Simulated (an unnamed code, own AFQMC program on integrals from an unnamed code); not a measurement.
# AlSF (singlet): quantum Monte Carlo beside coupled cluster at distance Al2–S3 = 2.448 Å, cc-pVDZ, part 2 of 2

unnamed code, Gaussian basis, and an in-house AFQMC program on its integrals; all values are calculated; cc-pVDZ, frozen cores. Earlier steps stand in the parts before.

## (14) CCSD(T) on UHF

in.yaml

```yaml
crystal:
  periodic: [false, false, false]
  atoms:
    - {symbol: F, position_ang: [0.000000, 0.000000, -1.903200]}
    - {symbol: Al, position_ang: [0.000000, 0.000000, -0.272400]}
    - {symbol: S, position_ang: [0.000000, 0.000000, 2.175600]}
basis:
  gaussian: {orbitals: cc-pVDZ}
magnetization: {spin_polarized: true, initial_magnetization: 0}
correlation: {method: ccsd_t, electrons: outside_noble_gas, hamiltonian_folder: ham}
```

On the command line:

```bash
$ dft run in.yaml --threads 1 --pin off --events-out ev --progress --plain --max-ram 1382MiB
```

What it wrote (excerpt; [...] marks lines left out):

```text
Functional definition: HF
  name "HF"
  cite "Fock, Z. Phys. 61, 126 (1930) doi:10.1007/BF01340294"
  parent pbe
[...]
503 factors; integrals over basis functions are off by at most 7.9e-4 eV
[...]
mean field -20107.32628936 eV, -738.9306118987 hartree, gradient 9.4e-6 eV, S^2 0.235984; 15 other end points of the search recorded, 0 dependent functions left out
determinant -20107.32628936 eV, -738.9306118987 hartree, with singles and doubles -20117.82578904 eV, -739.3164613950 hartree
determinant -20106.71642849 eV, -738.9081999251 hartree, with singles and doubles -20116.51462925 eV, -739.2682771615 hartree
determinant -20104.82025852 eV, -738.8385169639 hartree, with singles and doubles -20114.44015439 eV, -739.1920416166 hartree
determinant -20103.87284780 eV, -738.8037002622 hartree, with singles and doubles -20113.86712630 eV, -739.1709832227 hartree
determinant -20107.30926547 eV, -738.9299862821 hartree, with singles and doubles -20117.87546116 eV, -739.3182868120 hartree
11 core orbitals not correlated: weight in the atoms' cores, before any rotation towards them, 1.000 or more for the frozen orbitals, at most 0.000 for the correlated occupied ones
reference -20107.32628936 eV, -738.9306118987 hartree; 8, 8 occupied and 31, 31 virtual orbitals, 503 factors
second order -9.85547334 eV of doubles, -0.00000000 eV of singles
cycle   1  -10.50744937 eV  change   -7.9e-3 eV  update   1.2e-2
[...]
cycle  12  -10.54559356 eV  change   -6.8e-6 eV  update   2.9e-6
perturbative correction -0.33388249 eV, -0.0122699551 hartree
Total energy: -20118.20576541 eV, -739.3304252691 hartree
```

Run time: 19 s. Hardware: 1 thread of Arm Neoverse N1, shared host.

From the report: ⟨S²⟩ of the determinant 0.236 (pure singlet: 0.00); correlation -10.8795 eV; T1 0.060; largest double amplitude 0.10.

This run also writes the integrals to the folder ham.

## (15) CCSDT(Q) on UHF

in.yaml, as its differences from that of step 14:

```diff
@@ -9,2 +9,2 @@
 magnetization: {spin_polarized: true, initial_magnetization: 0}
-correlation: {method: ccsd_t, electrons: outside_noble_gas, hamiltonian_folder: ham}
+correlation: {method: ccsdt_q, electrons: outside_noble_gas}
```

The command is unchanged.

What it wrote (excerpt; [...] marks lines left out):

```text
Functional definition: HF
  name "HF"
  cite "Fock, Z. Phys. 61, 126 (1930) doi:10.1007/BF01340294"
  parent pbe
[...]
898 factors; integrals over basis functions are off by at most 1.4e-7 eV
[...]
mean field -20107.32645657 eV, -738.9306180434 hartree, gradient 2.1e-6 eV, S^2 0.235998; 15 other end points of the search recorded, 0 dependent functions left out
determinant -20107.32645657 eV, -738.9306180434 hartree, with singles and doubles -20117.82597283 eV, -739.3164681493 hartree
determinant -20106.71660280 eV, -738.9082063310 hartree, with singles and doubles -20116.51482845 eV, -739.2682844822 hartree
determinant -20104.82045288 eV, -738.8385241067 hartree, with singles and doubles -20114.44036432 eV, -739.1920493313 hartree
determinant -20103.87302930 eV, -738.8037069323 hartree, with singles and doubles -20113.86733106 eV, -739.1709907476 hartree
determinant -20107.30943065 eV, -738.9299923526 hartree, with singles and doubles -20117.87564756 eV, -739.3182936619 hartree
11 core orbitals not correlated: weight in the atoms' cores, before any rotation towards them, 1.000 or more for the frozen orbitals, at most 0.000 for the correlated occupied ones
reference -20107.32645657 eV, -738.9306180434 hartree; 8, 8 occupied and 31, 31 virtual orbitals, 898 factors
second order -9.85549513 eV of doubles, -0.00000000 eV of singles
cycle   1  -10.00747020 eV  change   -1.5e-1 eV  update   1.3e-1
[...]
cycle  27  -10.92695382 eV  change    5.1e-7 eV  update   6.9e-7
perturbative correction -0.05095371 eV, -0.0018725143 hartree
Total energy: -20118.30436409 eV, -739.3340487039 hartree
```

Wall time 2.2 min (1 thread of Arm Neoverse N1, shared host); peak memory 0.7 GiB.

From the report: ⟨S²⟩ of the determinant 0.236 (pure singlet: 0.00); correlation -10.9779 eV; T1 0.066; largest double amplitude 0.11.

## (16) Phaseless AFQMC, single-determinant trial on UHF

It reads the integrals that the CCSD(T) run on this determinant wrote.

On the command line:

```bash
$ afqmc ham --method phaseless --trial hf --walkers 120 --populations 1 --least-time 40 --time-step 0.005 --steps-per-block 20 --equilibration-blocks 112 --max-blocks 600 --target-error 0.00144 --factor-cut 1e-05 --start spin_pure --seed 7609 --taylor-order 6
```

What it wrote:

```text
orbitals 39  electrons 8 8  factors 278 of 503
reference energy -738.93061190 Eh
CCSD correlation -0.38754312 Eh in 17 cycles, weight of the determinant in the CISD state 0.7609
energy of the start -738.933805 Eh
 block  time / (1/Eh)  mean weight  energy / Eh
     1     0.100  1.0020  -739.051351
     2     0.200  1.0040  -739.117248
     3     0.300  1.0019  -739.166364
     4     0.400  1.0033  -739.196119
     5     0.500  0.9990  -739.210277
     6     0.600  1.0053  -739.228204
     7     0.700  1.0016  -739.247202
     8     0.800  1.0014  -739.286871
     9     0.900  1.0034  -739.269704
    10     1.000  0.9994  -739.293825
    18     1.800  1.0008  -739.371612
    35     3.500  0.9991  -739.359700
    52     5.200  0.9985  -739.302544
    69     6.900  1.0021  -739.394552
    86     8.600  1.0027  -739.340103
   103    10.300  1.0037  -739.330479
   120    12.000  1.0000  -739.288979
   137    13.700  1.0025  -739.340557
   154    15.400  1.0021  -739.346979
   171    17.100  1.0019  -739.329689
   188    18.800  0.9993  -739.358363
   205    20.500  1.0000  -739.335811
   222    22.200  1.0014  -739.359813
   239    23.900  0.9966  -739.321446
   256    25.600  1.0012  -739.339164
   273    27.300  1.0015  -739.309497
   290    29.000  1.0010  -739.342222
   307    30.700  0.9986  -739.368183
   324    32.400  0.9964  -739.292094
   341    34.100  1.0022  -739.354492
   358    35.800  1.0018  -739.412984
   375    37.500  0.9991  -739.373563
   392    39.200  1.0002  -739.348201
   409    40.900  1.0023  -739.415179
   426    42.600  0.9985  -739.309037
   443    44.300  0.9988  -739.333859
   460    46.000  0.9992  -739.401797
   477    47.700  1.0033  -739.372903
   494    49.400  0.9989  -739.346146
   511    51.100  1.0013  -739.351348
   528    52.800  0.9989  -739.279613
   545    54.500  1.0028  -739.351070
   562    56.200  1.0010  -739.338441
   579    57.900  0.9997  -739.320998
   596    59.600  1.0031  -739.346302
   613    61.300  1.0030  -739.270839
   630    63.000  1.0016  -739.350513
   647    64.700  0.9991  -739.385953
   664    66.400  1.0015  -739.362496
   681    68.100  0.9994  -739.309732
   698    69.800  1.0003  -739.358289
blocks merged  error / Eh  count
     1  0.001278  600
     2  0.001665  300
     4  0.002072  150
     8  0.002527  75
    16  0.002595  37
    32  0.002989  18
    64  0.003280  9
energy -739.340870 +/- 0.002989 Eh
```

Energy -20118.4900 ± 0.0813 eV. Caveats: constraint bias not in the error; error above the target.

## (17) AFQMC on the ladder

On the RHF determinant, counted from CCSDT(Q) (a yardstick, not exact):

| level | energy (eV) | from CCSDT(Q) (kcal/mol) | statistical error (kcal/mol) |
| --- | --- | --- | --- |
| HF | -20107.3093 | +253.44 |  |
| MP2 | -20117.3594 | +21.68 |  |
| CCSD | -20117.8761 | +9.76 |  |
| CCSD(T) | -20118.2132 | +1.99 |  |
| CCSDT(Q) | -20118.2996 | 0.00 |  |
| Phaseless AFQMC, single-determinant trial, step 0.005, 120 walkers | -20118.5201 | -5.09 | 1.78 |

On the UHF determinant, counted from CCSDT(Q) (a yardstick, not exact):

| level | energy (eV) | from CCSDT(Q) (kcal/mol) | statistical error (kcal/mol) |
| --- | --- | --- | --- |
| HF | -20107.3263 | +253.16 |  |
| MP2 | -20117.1818 | +25.89 |  |
| CCSD | -20117.8719 | +9.97 |  |
| CCSD(T) | -20118.2058 | +2.27 |  |
| CCSDT(Q) | -20118.3044 | 0.00 |  |
| Phaseless AFQMC, single-determinant trial, step 0.005, 120 walkers | -20118.4900 | -4.28 | 1.88 |

The functionals' totals stand on their own zeros and serve differences with other points: PBE -20139.389 eV; r2SCAN -20147.620 eV; PBE0 -20140.661 eV; B3LYP -20151.200 eV; wB97M-V -20148.681 eV; B2PLYP -20141.408 eV.

## (18) What came out

The summary covers parts 1 to 2.

| quantity | value |
| --- | --- |
| CCSD(T) on RHF from CCSDT(Q) | +1.99 kcal/mol |
| Phaseless AFQMC, single-determinant trial on RHF from CCSDT(Q) | -5.09 ± 1.78 kcal/mol |
| CCSD(T) on UHF from CCSDT(Q) | +2.27 kcal/mol |
| Phaseless AFQMC, single-determinant trial on UHF from CCSDT(Q) | -4.28 ± 1.88 kcal/mol |

**Reading.** Error bars are statistical and leave out the constraint, the time step and what remains of the start.
